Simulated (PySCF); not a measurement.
**CF2 (SMILES F[C]F): M06-L/def2-TZVPP**

What is the energy change on altering one bond length of CF2 at M06-L/def2-TZVPP? The job is set up through a Python script.

Program for the calculation: PySCF 2.14.0.

2 further runs of the same task are left out: 2 set aside as unsound or not needed.

**1. The molecule**

CF2 has 3 atoms, charge 0, and is taken as a singlet. SMILES: `F[C]F`. The shape is that of a PBE0-D4/def2-TZVP optimisation.

Bond lengths: F1–C2 1.296 Å, C2–F3 1.296 Å. Angles: F1–C2–F3 104.7°.

**2. The energy at M06-L/def2-TZVPP**

Contents of calc.py:

```python
from pyscf import gto, dft

mol = gto.M(
    atom='''
F        0.316310       0.971410       0.281600
C        0.382340      -0.318520       0.175150
F       -0.698640      -0.652890      -0.456750
''',
    max_memory=1860,
    verbose=4,
    basis='def2-tzvpp',
)

ks = dft.RKS(mol)
ks.xc = 'm06-l'
ks.conv_tol = 1e-10
ks.grids.level = 5
ks.kernel()
if not ks.converged:
    ks = ks.newton().run(ks.mo_coeff, ks.mo_occ)

energy = ks.e_tot
print('E(%s) = %.9f' % ('M06-L', energy))
```

Started as:

```console
OMP_NUM_THREADS=1 python calc.py
```

Log:

```text
PySCF version 2.14.0

[INPUT] num. atoms = 3
[INPUT] num. electrons = 24
[INPUT] charge = 0
[INPUT] spin (= nelec alpha-beta = 2S) = 0
[INPUT] symmetry False subgroup None
[INPUT] Mole.unit = angstrom
[INPUT] Symbol           X                Y                Z      unit          X                Y                Z       unit  Magmom
[INPUT]  1 F      0.316310000000   0.971410000000   0.281600000000 AA    0.597739270461   1.835698854664   0.532146876678 Bohr   0.0
[INPUT]  2 C      0.382340000000  -0.318520000000   0.175150000000 AA    0.722517886466  -0.601915565196   0.330985530718 Bohr   0.0
[INPUT]  3 F     -0.698640000000  -0.652890000000  -0.456750000000 AA   -1.320238259666  -1.233783289467  -0.863132407395 Bohr   0.0

nuclear repulsion = 64.9794249520572
number of shells = 33
number of NR pGTOs = 138
number of NR cGTOs = 93
basis = def2-tzvpp
ecp = {}

******** <class 'pyscf.dft.rks.RKS'> ********
method = RKS
initial guess = minao
damping factor = 0
level_shift factor = 0
DIIS = <class 'pyscf.scf.diis.CDIIS'>
diis_start_cycle = 1
diis_space = 8
diis_damp = 0
SCF conv_tol = 1e-10
SCF conv_tol_grad = None
SCF max_cycles = 50
direct_scf = True
direct_scf_tol = 1e-13
XC library pyscf.dft.libxc version 7.0.0
    S. Lehtola, C. Steigemann, M. J.T. Oliveira, and M. A.L. Marques.,  SoftwareX 7, 1–5 (2018)
XC functionals = m06-l
    Y. Zhao and D. G. Truhlar.,  Theor. Chem. Acc. 120, 215 (2008)
radial grids:
    Treutler-Ahlrichs [JCP 102, 346 (1995); DOI:10.1063/1.469408] (M4) radial grids

becke partition: Becke, JCP 88, 2547 (1988); DOI:10.1063/1.454033
pruning grids: <function nwchem_prune>
grids dens level: 5
symmetrized grids: False
atomic radii adjust function: <function treutler_atomic_radii_adjust>
small_rho_cutoff = 0
Set gradient conv threshold to 1e-05
Initial guess from minao.
tot grids = 130736
init E= -238.10939282908
  HOMO = -0.279046026320152  LUMO = -0.0954361642538437  gap/eV = 4.99628
cycle= 1 E= -237.714864974332  delta_E= 0.395  |g|= 0.589  |ddm|= 1.52
  HOMO = -0.281452734963242  LUMO = -0.134950003199922  gap/eV = 3.98654
cycle= 2 E= -237.572058027296  delta_E= 0.143  |g|= 1.11  |ddm|= 0.666
  HOMO = -0.260352982755286  LUMO = -0.109141283528377  gap/eV = 4.11468
cycle= 3 E= -237.764943044686  delta_E= -0.193  |g|= 0.077  |ddm|= 0.477
  HOMO = -0.269049653929802  LUMO = -0.113862435752246  gap/eV = 4.22286
cycle= 4 E= -237.766118586018  delta_E= -0.00118  |g|= 0.0098  |ddm|= 0.059
  HOMO = -0.26887244662268  LUMO = -0.114536889024333  gap/eV = 4.19968
cycle= 5 E= -237.766133359199  delta_E= -1.48e-05  |g|= 0.00191  |ddm|= 0.00795
  HOMO = -0.268442316585165  LUMO = -0.114196567846552  gap/eV = 4.19724
cycle= 6 E= -237.766134214578  delta_E= -8.55e-07  |g|= 0.00058  |ddm|= 0.00284
  HOMO = -0.268623606808255  LUMO = -0.11436736904842  gap/eV = 4.19753
cycle= 7 E= -237.766134286946  delta_E= -7.24e-08  |g|= 0.000127  |ddm|= 0.000717
  HOMO = -0.268630353486394  LUMO = -0.114366619720222  gap/eV = 4.19773
cycle= 8 E= -237.766134289714  delta_E= -2.77e-09  |g|= 4.28e-05  |ddm|= 0.000182
  HOMO = -0.268633177487793  LUMO = -0.114368826173212  gap/eV = 4.19775
cycle= 9 E= -237.766134289731  delta_E= -1.72e-11  |g|= 4.4e-05  |ddm|= 4.63e-05
  HOMO = -0.268634296875742  LUMO = -0.11436987191744  gap/eV = 4.19775
cycle= 10 E= -237.766134290043  delta_E= -3.11e-10  |g|= 2.14e-06  |ddm|= 2.21e-05
  HOMO = -0.268634331948647  LUMO = -0.114370029521588  gap/eV = 4.19775
cycle= 11 E= -237.766134290044  delta_E= -1.25e-12  |g|= 1.96e-07  |ddm|= 2.45e-06
  HOMO = -0.268634315206  LUMO = -0.114369980658459  gap/eV = 4.19775
Extra cycle  E= -237.766134290044  delta_E= 1.14e-13  |g|= 1.29e-07  |ddm|= 1.96e-07
converged SCF energy = -237.766134290044
E(M06-L) = -237.766134290
```

Run time: 40 s. Hardware: 1 thread of Intel Xeon at 2.50GHz (Skylake/Cascade Lake), shared host; peak memory 0.48 GiB.

**3. The distorted shape**

Contents of run.py:

```python
from pyscf import gto, dft

molecule = gto.M(
    atom='''
F    0.856799   1.138595   0.597549
C    0.922829  -0.151335   0.491099
F   -0.698640  -0.652890  -0.456750
''',
    spin=0,
    verbose=3,
    basis='def2-tzvpp',
    max_memory=1860,
)

mf = dft.RKS(molecule, xc='m06-l')
mf.conv_tol = 1e-10
mf.grids.level = 5
mf.kernel()
if not mf.converged:
    mf = mf.newton().run(mf.mo_coeff, mf.mo_occ)

etot = mf.e_tot
print('Final energy', etot)
```

Started as:

```console
OMP_NUM_THREADS=1 python run.py
```

Log:

```text
converged SCF energy = -237.681403478041
Final energy -237.68140347804055
```

Run time: 44 s. Hardware: 1 thread of Intel Xeon at 2.50GHz (Skylake/Cascade Lake), shared host; peak memory 0.48 GiB.

**4. Outcome**

Level: M06-L/def2-TZVPP.

| quantity | value |
| --- | --- |
| first shape: total energy | -237.76613 Eh |
| first shape: dipole moment | 0.79 D |
| first shape: HOMO energy | -7.31 eV |
| first shape: LUMO energy | -3.11 eV |
| first shape: HOMO–LUMO gap | 4.20 eV |
| distorted shape: total energy | -237.68140 Eh |
| distorted shape: dipole moment | 3.44 D |
| distorted shape: HOMO energy | -8.15 eV |
| distorted shape: LUMO energy | -5.28 eV |
| distorted shape: HOMO–LUMO gap | 2.88 eV |
| energy change with the C2–F3 bond stretched from 1.296 to 1.944 Å | 2.306 eV |

In words: One bond (distorted shape) is far stretched, which a spin-restricted single reference describes badly; a broken-symmetry solution may lie lower. With the C2–F3 bond stretched from 1.296 to 1.944 Å the energy rises by 2.31 eV (53 kcal/mol). The first shape isn't relaxed at this level, so the change isn't measured from a minimum. A restricted reference can't describe the breaking bond well at this length. Mulliken charges (distorted shape) run from -0.39 on F3 to +0.41 on C2; they depend strongly on the basis.
